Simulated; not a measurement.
# C₃H₂S: single points with varied inputs

How do the results and run time of C₃H₂S respond when the settings are drawn wide?

Method: the settings change from run to run; program: unnamed code, Gaussian basis.

## (1) The geometry

The structure was relaxed beforehand with PBE0-D4 in a triple-zeta def2 set.

SMILES `C#CC=S`, 6 atoms, charge 0, spin multiplicity 1.

Atoms are counted from 1 here; the program's logs count them from 0.

Bond lengths: C1–C2 1.205 Å, C1–H5 1.065 Å, C2–C3 1.408 Å, C3–S4 1.617 Å, C3–H6 1.092 Å. Angles: C2–C1–H5 179.0°, C1–C2–C3 178.6°, C2–C3–S4 124.8°, C2–C3–H6 114.9°, S4–C3–H6 120.3°.

As a file:

```xyz
6
charge 0, multiplicity 1
C     0.3603    0.9964   -1.1475
C     0.1082    0.2311   -0.2518
C    -0.1621   -0.6489    0.8133
S    -1.2999   -1.7983    0.7941
H     0.5696    1.6650   -1.9497
H     0.4660   -0.5091    1.6956
```

## (2) BLYP/ANO-RCC-VTZP

This run has atoms shaken by 0.03 Å, a grid of angular degree 47.

in.yaml reads:

```yaml
crystal:
  periodic: [false, false, false]
  atoms:
    - {symbol: C, position_ang: [0.388880, 1.030517, -1.226145]}
    - {symbol: C, position_ang: [0.091807, 0.242273, -0.263624]}
    - {symbol: C, position_ang: [-0.093573, -0.613862, 0.774279]}
    - {symbol: S, position_ang: [-1.280679, -1.787570, 0.835750]}
    - {symbol: H, position_ang: [0.565356, 1.696822, -1.967621]}
    - {symbol: H, position_ang: [0.496321, -0.481983, 1.711135]}
basis:
  gaussian: {orbitals: ANO-RCC-VTZP, final_grid: {core_spheres: 20, valence_spheres: 16, degree: 47}}
hamiltonian: {xc: {name: BLYP}}
output: {forces: true}
```

Command:

```bash
$ dft run in.yaml --threads 2 --pin off --events-out ev --progress --plain --max-ram 4352MiB
```

The log of the run:

```text
Functional definition: BLYP
  name "BLYP"
  cite "Becke, Phys. Rev. A 38, 3098 (1988) doi:10.1103/PhysRevA.38.3098"
  cite "Lee, Yang & Parr, Phys. Rev. B 37, 785 (1988) doi:10.1103/PhysRevB.37.785"
  parameter beta = 0.0042
  parameter a = 0.04918
  parameter b = 0.132
  parameter c = 0.2533
  parameter d = 0.349
  exchange = b88_x(beta = beta)
  correlation = lyp_c(a = a, b = b, c = c, d = d)
1067 factors; their error is unknown
mean field evaluation 1: about -13994.2410 eV, gradient 7.0e1 eV
mean field evaluation 2: about -13914.2380 eV, gradient 1.6e2 eV
mean field evaluation 4: about -13998.9294 eV, gradient 5.2e1 eV
mean field evaluation 8: about -14007.7953 eV, gradient 2.3e-1 eV
mean field evaluation 16: about -14007.7436 eV, gradient 7.3e-4 eV
mean field -14007.74356174 eV, -514.7750811043 hartree, gradient 4.7e-5 eV, S^2 0.000000; 1 other end points of the search recorded, 0 dependent functions left out
the calculation of the forces begins
reference -14007.74390747 eV, -514.7750938098 hartree; 18, 18 occupied and 134, 134 virtual orbitals, 1067 factors
Total energy: -14007.74390747 eV, -514.7750938098 hartree
Relativity: scalar
Atom 0 at     0.388880     1.030517    -1.226145 Å, force    -1.649869    -4.534729     5.564746 eV/Å
Atom 1 at     0.091807     0.242273    -0.263624 Å, force     1.770809     3.950004    -4.863568 eV/Å
Atom 2 at    -0.093573    -0.613862     0.774279 Å, force    -0.759809    -1.215631     2.015561 eV/Å
Atom 3 at    -1.280679    -1.787570     0.835750 Å, force     0.224361     0.110629    -0.141683 eV/Å
Atom 4 at     0.565356     1.696822    -1.967621 Å, force     0.424733     1.591830    -1.885364 eV/Å
Atom 5 at     0.496321    -0.481983     1.711135 Å, force    -0.010225     0.097898    -0.689692 eV/Å
Dipole moment:     0.300199     0.390824    -0.125917 e Å
```

Wall time 6 s (2 threads of Arm Neoverse V2, shared host).

Largest force 7.366 eV/Å, dipole 2.44 D.

## (3) SVWN5/def2-mTZVPP

Options: charge +1, multiplicity 2, atoms shaken by 0.03 Å, the search for lower states set to off.

in.yaml reads:

```yaml
crystal:
  periodic: [false, false, false]
  atoms:
    - {symbol: C, position_ang: [0.349838, 1.011892, -1.137709]}
    - {symbol: C, position_ang: [0.089935, 0.263168, -0.238981]}
    - {symbol: C, position_ang: [-0.188091, -0.607758, 0.805153]}
    - {symbol: S, position_ang: [-1.302420, -1.726721, 0.832019]}
    - {symbol: H, position_ang: [0.605791, 1.690939, -1.937080]}
    - {symbol: H, position_ang: [0.446757, -0.511021, 1.668506]}
basis:
  gaussian: {orbitals: def2-mTZVPP}
total_charge: 1
magnetization: {spin_polarized: true, initial_magnetization: 1}
hamiltonian: {xc: {name: SVWN5}}
scf: {lower_state_search: off}
```

Same command.

The log of the run, cut to the lines that bear on the results:

```text
Functional definition: SVWN5
  name "SVWN5"
  cite "Dirac, Proc. Camb. Phil. Soc. 26, 376 (1930) doi:10.1017/S0305004100016108"
  cite "Slater, Phys. Rev. 81, 385 (1951) doi:10.1103/PhysRev.81.385"
  cite "Vosko, Wilk & Nusair, Can. J. Phys. 58, 1200 (1980) doi:10.1139/p80-159"
[...]
916 factors; their error is unknown
[...]
mean field -13901.83467476 eV, -510.8830012953 hartree, gradient 7.6e-6 eV, S^2 0.756509; 0 other end points of the search recorded, 0 dependent functions left out
reference -13901.83470467 eV, -510.8830023945 hartree; 18, 17 occupied and 76, 77 virtual orbitals, 916 factors
Total energy: -13901.83470467 eV, -510.8830023945 hartree
Checks for a lower state left out: stability, starts, cluster_reference, orbital_swaps, neighbouring_geometries, increment
```

Run time: 0.5 s. Hardware: 2 threads of Arm Neoverse V2, shared host.

⟨S²⟩ 0.757.

## (4) BLYP/aug-cc-pVTZ

Options: D3(BJ) dispersion, relativity set to none, high accuracy.

in.yaml reads:

```yaml
crystal:
  periodic: [false, false, false]
  atoms:
    - {symbol: C, position_ang: [0.360315, 0.996408, -1.147547]}
    - {symbol: C, position_ang: [0.108183, 0.231079, -0.251830]}
    - {symbol: C, position_ang: [-0.162111, -0.648935, 0.813270]}
    - {symbol: S, position_ang: [-1.299905, -1.798328, 0.794091]}
    - {symbol: H, position_ang: [0.569560, 1.665003, -1.949704]}
    - {symbol: H, position_ang: [0.465958, -0.509127, 1.695621]}
basis:
  gaussian: {orbitals: aug-cc-pVTZ}
hamiltonian: {xc: {name: BLYP}, dispersion: d3bj, pseudopotentials: {relativity: none}}
accuracy: high
output: {forces: true}
```

Same command.

The log of the run, cut to the lines that bear on the results:

```text
Functional definition: BLYP
  name "BLYP"
  cite "Becke, Phys. Rev. A 38, 3098 (1988) doi:10.1103/PhysRevA.38.3098"
  cite "Lee, Yang & Parr, Phys. Rev. B 37, 785 (1988) doi:10.1103/PhysRevB.37.785"
[...]
3309 factors; integrals over basis functions are off by at most 3.2e-9 eV
[...]
mean field -13976.76428940 eV, -513.6366138445 hartree, gradient 4.0e-8 eV, S^2 0.000000; 0 other end points of the search recorded, 0 dependent functions left out
[...]
reference -13976.76434341 eV, -513.6366158291 hartree; 18, 18 occupied and 216, 216 virtual orbitals, 3309 factors
Total energy: -13977.03325722 eV, -513.6464982294 hartree
Atom 0 at     0.360315     0.996408    -1.147547 Å, force     0.193544     0.587988    -0.688085 eV/Å
Atom 1 at     0.108183     0.231079    -0.251830 Å, force    -0.131330    -0.493492     0.633455 eV/Å
Atom 2 at    -0.162111    -0.648935     0.813270 Å, force     0.664928     0.691044    -0.022768 eV/Å
Atom 3 at    -1.299905    -1.798328     0.794091 Å, force    -0.837192    -0.859817     0.010708 eV/Å
Atom 4 at     0.569560     1.665003    -1.949704 Å, force     0.010421     0.042853    -0.056958 eV/Å
Atom 5 at     0.465958    -0.509127     1.695621 Å, force     0.099629     0.031424     0.123648 eV/Å
Dipole moment:     0.278983     0.348785    -0.113286 e Å
```

It took 17 s on 2 threads of Arm Neoverse V2, shared host; peak memory 1.2 GiB.

Largest force 1.200 eV/Å, dipole 2.21 D.

## (5) CCSD/x2c-TZVPPall

Options: atoms shaken by 0.15 Å, high accuracy.

in.yaml reads:

```yaml
crystal:
  periodic: [false, false, false]
  atoms:
    - {symbol: C, position_ang: [0.053059, 0.833211, -1.103183]}
    - {symbol: C, position_ang: [-0.068843, 0.863289, -0.254892]}
    - {symbol: C, position_ang: [-0.012323, -0.609911, 0.878910]}
    - {symbol: S, position_ang: [-1.550501, -1.964112, 0.765874]}
    - {symbol: H, position_ang: [0.500227, 1.795621, -2.103436]}
    - {symbol: H, position_ang: [0.597850, -0.522707, 1.661947]}
basis:
  gaussian: {orbitals: x2c-TZVPPall}
hamiltonian: {xc: {name: HF}}
correlation: {method: ccsd}
accuracy: high
```

The command is unchanged.

The log of the run, cut to the lines that bear on the results:

```text
Functional definition: HF
  name "HF"
  cite "Fock, Z. Phys. 61, 126 (1930) doi:10.1007/BF01340294"
  parent pbe
[...]
2633 factors; integrals over basis functions are off by at most 3.3e-8 eV
[...]
mean field -13948.28612755 eV, -512.5900606995 hartree, gradient 1.9e-8 eV, S^2 0.000000; 1 other end points of the search recorded, 0 dependent functions left out; unrestricted orbitals would lower it
[...]
unrestricted determinant -13949.58029538 eV, -512.6376204901 hartree, S^2 1.0999
8 core orbitals not correlated: weight in the atoms' cores, before any rotation towards them, 1.000 or more for the frozen orbitals, at most 0.000 for the correlated occupied ones
reference -13948.28612755 eV, -512.5900606995 hartree; 10, 10 occupied and 145, 145 virtual orbitals, 2633 factors
second order -16.80080536 eV of doubles, -0.00000000 eV of singles
cycle   1  -16.90439540 eV  change   -1.0e-1 eV  update   2.0e-1
[...]
cycle  33  -18.02275999 eV  change   -2.0e-9 eV  update   2.2e-9
WARN: the results are in doubt because among natural orbitals full CI differs from the method by -0.154 eV
Total energy: -13966.30888754 eV, -513.2523849131 hartree
Relativity: scalar
In doubt: among natural orbitals full CI differs from the method by -0.154 eV
```

It took 49 s on 2 threads of Arm Neoverse V2, shared host; peak memory 2.9 GiB.

T1 0.058 (high: a single determinant is a poor start). The log holds a warning on this run.

## (6) wB97X-V/pcseg-2

in.yaml reads:

```yaml
crystal:
  periodic: [false, false, false]
  atoms:
    - {symbol: C, position_ang: [0.360315, 0.996408, -1.147547]}
    - {symbol: C, position_ang: [0.108183, 0.231079, -0.251830]}
    - {symbol: C, position_ang: [-0.162111, -0.648935, 0.813270]}
    - {symbol: S, position_ang: [-1.299905, -1.798328, 0.794091]}
    - {symbol: H, position_ang: [0.569560, 1.665003, -1.949704]}
    - {symbol: H, position_ang: [0.465958, -0.509127, 1.695621]}
basis:
  gaussian: {orbitals: pcseg-2}
hamiltonian: {xc: {name: wB97X-V}}
```

Same command.

The log of the run, cut to the lines that bear on the results:

```text
Functional definition: wB97X-V
  name "wB97X-V"
  cite "Mardirossian & Head-Gordon, Phys. Chem. Chem. Phys. 16, 9904 (2014) doi:10.1039/C3CP54374A"
  cite "Becke, J. Chem. Phys. 107, 8554 (1997) doi:10.1063/1.475007"
  cite "Vydrov & Van Voorhis, J. Chem. Phys. 133, 244103 (2010) doi:10.1063/1.3521275"
[...]
      + integral(e_c_pw_opposite_spin*poly(b97_u_opposite, cos0, cos1)) + vv10(b, c)
839 factors; their error is unknown
194 factors; integrals over basis functions are off by at most 1.7e-5 eV
[...]
mean field -13974.86535449 eV, -513.5668292734 hartree, gradient 1.9e-5 eV, S^2 0.000000; 0 other end points of the search recorded, 0 dependent functions left out
reference -13974.86535264 eV, -513.5668292054 hartree; 18, 18 occupied and 134, 134 virtual orbitals, 839 factors
Total energy: -13974.86535264 eV, -513.5668292054 hartree
```

Run time: 4.1 s. Hardware: 2 threads of Arm Neoverse V2, shared host.

## (7) r2SCAN0/def2-mTZVPP

This run has atoms shaken by 0.15 Å, a grid of angular degree 23, finite nuclei, high accuracy.

in.yaml reads:

```yaml
crystal:
  periodic: [false, false, false]
  atoms:
    - {symbol: C, position_ang: [0.474834, 1.016804, -1.007679]}
    - {symbol: C, position_ang: [0.088751, 0.315561, -0.409186]}
    - {symbol: C, position_ang: [-0.085039, -0.316160, 0.545749]}
    - {symbol: S, position_ang: [-1.157209, -1.700517, 0.829095]}
    - {symbol: H, position_ang: [0.780823, 1.660620, -1.797910]}
    - {symbol: H, position_ang: [0.822690, -0.581355, 1.722583]}
basis:
  gaussian: {orbitals: def2-mTZVPP, final_grid: {core_spheres: 8, valence_spheres: 7, degree: 23}, nuclear_model: gaussian}
hamiltonian: {xc: {name: r2SCAN0}}
accuracy: high
```

Launched as before.

The log of the run, cut to the lines that bear on the results:

```text
Functional definition: r2SCAN0
  name "r2SCAN0"
  cite "Bursch, Neugebauer, Ehlert & Grimme, J. Chem. Phys. 156, 134105 (2022) doi:10.1063/5.0086040"
  cite "Furness, Kaplan, Ning, Perdew & Sun, J. Phys. Chem. Lett. 11, 8208 (2020) doi:10.1021/acs.jpclett.0c02405"
  cite "Furness, Kaplan, Ning, Perdew & Sun, J. Phys. Chem. Lett. 11, 9248 (2020) doi:10.1021/acs.jpclett.0c03077"
  parent r2scan
[...]
1806 factors; integrals over basis functions are off by at most 3.5e-9 eV
[...]
mean field -13966.03446440 eV, -513.2423000486 hartree, gradient 9.4e-8 eV, S^2 0.000000; 0 other end points of the search recorded, 0 dependent functions left out
reference -13966.03446496 eV, -513.2423000692 hartree; 18, 18 occupied and 76, 76 virtual orbitals, 1806 factors
Total energy: -13966.03446496 eV, -513.2423000692 hartree
```

Run time: 1.8 s. Hardware: 2 threads of Arm Neoverse V2, shared host.

## (8) wPBEh/6-31G

Options: charge +1, multiplicity 2, atoms shaken by 0.03 Å, a grid of angular degree 47.

in.yaml reads:

```yaml
crystal:
  periodic: [false, false, false]
  atoms:
    - {symbol: C, position_ang: [0.358524, 0.964367, -1.151237]}
    - {symbol: C, position_ang: [0.134312, 0.271289, -0.259327]}
    - {symbol: C, position_ang: [-0.168034, -0.683555, 0.818310]}
    - {symbol: S, position_ang: [-1.294189, -1.870796, 0.797541]}
    - {symbol: H, position_ang: [0.612368, 1.631379, -1.910676]}
    - {symbol: H, position_ang: [0.424651, -0.534965, 1.648177]}
basis:
  gaussian: {orbitals: 6-31G, final_grid: {core_spheres: 20, valence_spheres: 16, degree: 47}}
total_charge: 1
magnetization: {spin_polarized: true, initial_magnetization: 1}
hamiltonian: {xc: {name: wPBEh}}
```

Launched as before.

The log of the run, cut to the lines that bear on the results:

```text
Functional definition: wPBEh
  name "wPBEh"
  cite "Heyd, Scuseria & Ernzerhof, J. Chem. Phys. 118, 8207 (2003) doi:10.1063/1.1564060"
  cite "Krukau, Vydrov, Izmaylov & Scuseria, J. Chem. Phys. 125, 224106 (2006) doi:10.1063/1.2404663"
  cite "Heyd & Scuseria, J. Chem. Phys. 120, 7274 (2004) doi:10.1063/1.1668634"
  cite "Ernzerhof & Perdew, J. Chem. Phys. 109, 3313 (1998) doi:10.1063/1.476928"
  cite "Perdew, Burke & Ernzerhof, Phys. Rev. Lett. 77, 3865 (1996) doi:10.1103/PhysRevLett.77.3865"
  parent pbe
[...]
585 factors; integrals over basis functions are off by at most 2.1e-4 eV
70 factors; integrals over basis functions are off by at most 2.6e-7 eV
[...]
mean field -13957.65638864 eV, -512.9344114434 hartree, gradient 2.6e-5 eV, S^2 0.765650; 2 other end points of the search recorded, 0 dependent functions left out
reference -13957.65641431 eV, -512.9344123866 hartree; 18, 17 occupied and 26, 27 virtual orbitals, 585 factors
Total energy: -13957.65641431 eV, -512.9344123866 hartree
```

Wall time 2 s (2 threads of Arm Neoverse V2, shared host).

⟨S²⟩ 0.766.

## (9) BHLYP/def2-TZVPP

Set apart from the defaults: multiplicity 3, D4 dispersion.

in.yaml reads:

```yaml
crystal:
  periodic: [false, false, false]
  atoms:
    - {symbol: C, position_ang: [0.360315, 0.996408, -1.147547]}
    - {symbol: C, position_ang: [0.108183, 0.231079, -0.251830]}
    - {symbol: C, position_ang: [-0.162111, -0.648935, 0.813270]}
    - {symbol: S, position_ang: [-1.299905, -1.798328, 0.794091]}
    - {symbol: H, position_ang: [0.569560, 1.665003, -1.949704]}
    - {symbol: H, position_ang: [0.465958, -0.509127, 1.695621]}
basis:
  gaussian: {orbitals: def2-TZVPP}
magnetization: {spin_polarized: true, initial_magnetization: 2}
hamiltonian: {xc: {name: BHLYP}, dispersion: d4}
output: {forces: true}
```

Same command.

The log of the run, cut to the lines that bear on the results:

```text
Functional definition: BHLYP
  name "BHLYP"
  cite "Becke, J. Chem. Phys. 98, 1372 (1993) doi:10.1063/1.464304"
  cite "Becke, Phys. Rev. A 38, 3098 (1988) doi:10.1103/PhysRevA.38.3098"
  cite "Lee, Yang & Parr, Phys. Rev. B 37, 785 (1988) doi:10.1103/PhysRevB.37.785"
[...]
1116 factors; their error is unknown
[...]
mean field -13974.07698494 eV, -513.5378572271 hartree, gradient 2.2e-5 eV, S^2 2.033168; 2 other end points of the search recorded, 0 dependent functions left out
[...]
reference -13974.07714350 eV, -513.5378630539 hartree; 19, 17 occupied and 144, 146 virtual orbitals, 1116 factors
Total energy: -13974.22144058 eV, -513.5431658738 hartree
Atom 0 at     0.360315     0.996408    -1.147547 Å, force    -0.091484    -0.094757     0.002918 eV/Å
Atom 1 at     0.108183     0.231079    -0.251830 Å, force    -0.178481    -0.361045     0.315228 eV/Å
Atom 2 at    -0.162111    -0.648935     0.813270 Å, force     2.530525     2.817540    -0.417603 eV/Å
Atom 3 at    -1.299905    -1.798328     0.794091 Å, force    -1.759277    -1.793714    -0.000573 eV/Å
Atom 4 at     0.569560     1.665003    -1.949704 Å, force    -0.061528    -0.254510     0.337827 eV/Å
Atom 5 at     0.465958    -0.509127     1.695621 Å, force    -0.439755    -0.313514    -0.237797 eV/Å
Dipole moment:     0.041341    -0.003845     0.081094 e Å
```

It took 4.4 s on 2 threads of Arm Neoverse V2, shared host.

Largest force 3.810 eV/Å, dipole 0.44 D, ⟨S²⟩ 2.033.

## (10) BLYP/def2-TZVP

Set apart from the defaults: atoms shaken by 0.15 Å.

in.yaml reads:

```yaml
crystal:
  periodic: [false, false, false]
  atoms:
    - {symbol: C, position_ang: [0.235814, 1.184665, -0.952109]}
    - {symbol: C, position_ang: [0.352027, 0.440441, -0.099894]}
    - {symbol: C, position_ang: [-0.460920, -0.616665, 0.997415]}
    - {symbol: S, position_ang: [-1.314717, -1.729602, 0.420580]}
    - {symbol: H, position_ang: [0.384524, 1.556082, -1.670090]}
    - {symbol: H, position_ang: [0.370747, -0.309066, 1.259127]}
basis:
  gaussian: {orbitals: def2-TZVP}
hamiltonian: {xc: {name: BLYP}}
output: {forces: true}
```

Same command.

The log of the run, cut to the lines that bear on the results:

```text
Functional definition: BLYP
  name "BLYP"
  cite "Becke, Phys. Rev. A 38, 3098 (1988) doi:10.1103/PhysRevA.38.3098"
  cite "Lee, Yang & Parr, Phys. Rev. B 37, 785 (1988) doi:10.1103/PhysRevB.37.785"
[...]
889 factors; their error is unknown
[...]
mean field -13970.00845887 eV, -513.3883416516 hartree, gradient 3.3e-5 eV, S^2 0.000000; 1 other end points of the search recorded, 0 dependent functions left out
[...]
reference -13970.00876173 eV, -513.3883527814 hartree; 18, 18 occupied and 124, 124 virtual orbitals, 889 factors
Total energy: -13970.00876173 eV, -513.3883527814 hartree
Atom 0 at     0.235814     1.184665    -0.952109 Å, force    -3.119808    -2.819967     9.235790 eV/Å
Atom 1 at     0.352027     0.440441    -0.099894 Å, force    -1.653289    -6.184806     6.065610 eV/Å
Atom 2 at    -0.460920    -0.616665     0.997415 Å, force    -2.314529     0.620810    -4.153511 eV/Å
Atom 3 at    -1.314717    -1.729602     0.420580 Å, force    -3.058931    -2.861221    -0.822262 eV/Å
Atom 4 at     0.384524     1.556082    -1.670090 Å, force     3.098585     9.785774   -17.464908 eV/Å
Atom 5 at     0.370747    -0.309066     1.259127 Å, force     7.047972     1.459410     7.139281 eV/Å
Dipole moment:     0.040276     0.025290    -0.065143 e Å
```

Wall time 1.4 s (2 threads of Arm Neoverse V2, shared host).

Largest force 20.258 eV/Å, dipole 0.39 D.

## (11) The runs in one table

```tsv
level	charge	multiplicity	geometry	functions	energy (eV)	time
BLYP/ANO-RCC-VTZP	0	1	shaken	152	-14007.744	6 s
SVWN5/def2-mTZVPP	1	2	shaken	94	-13901.835	0.5 s
BLYP/aug-cc-pVTZ	0	1	relaxed	234	-13977.033	17 s
CCSD/x2c-TZVPPall	0	1	shaken	163	-13966.309	49 s
wB97X-V/pcseg-2	0	1	relaxed	152	-13974.865	4.1 s
r2SCAN0/def2-mTZVPP	0	1	shaken	94	-13966.034	1.8 s
wPBEh/6-31G	1	2	shaken	44	-13957.656	2 s
BHLYP/def2-TZVPP	0	3	relaxed	163	-13974.221	4.4 s
BLYP/def2-TZVP	0	1	shaken	142	-13970.009	1.4 s
```

## (12) Results

| quantity | value |
| --- | --- |
| runs | 9 |
| quickest | SVWN5/def2-mTZVPP, 0.5 s |
| slowest | CCSD/x2c-TZVPPall, 49 s |
| spread of total energies, same state and geometry | 2.2 eV |

In words: CCSD/x2c-TZVPPall took 97 times as long as SVWN5/def2-mTZVPP. The jobs differ in tasks and options as well as level. At the PBE0-D4/def2-TZVP geometry and in the same state, runs without warnings or point charges leave forces up to 1.20 eV/Å (BLYP/aug-cc-pVTZ), against 20.3 eV/Å where the atoms were moved.
